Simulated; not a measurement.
According to PBEsol in a plane-wave PAW code, Fe in the bcc (W type) structure (Im-3m) relaxes to a = 2.785 Å.

Electronic character: metallic (no gap). The magnetic state found is ferromagnetic.

Measured, for comparison: a (Å) 2.853 [static lattice; 0 K; as given in Daniel Mejia-Rodriguez, S. B. Trickey, Physical review. B. (2018), arXiv:1807.09216] against 2.785. The calculation is for a static lattice.

The cell was relaxed with PBEsol under the symmetry of its start. Spin order of the final state: ferromagnetic, chosen from 3 collinear starts compared on coarse meshes (ties went to the first, and starts can fall back to one state), not a proven ground state. Textbook magnetic order: ferromagnetic.

Potentials: the earlier of the program's two PAW sets. The files were generated under PBE; for other functionals the program regenerates the frozen cores, and for LDA and PBEsol the local potential too.
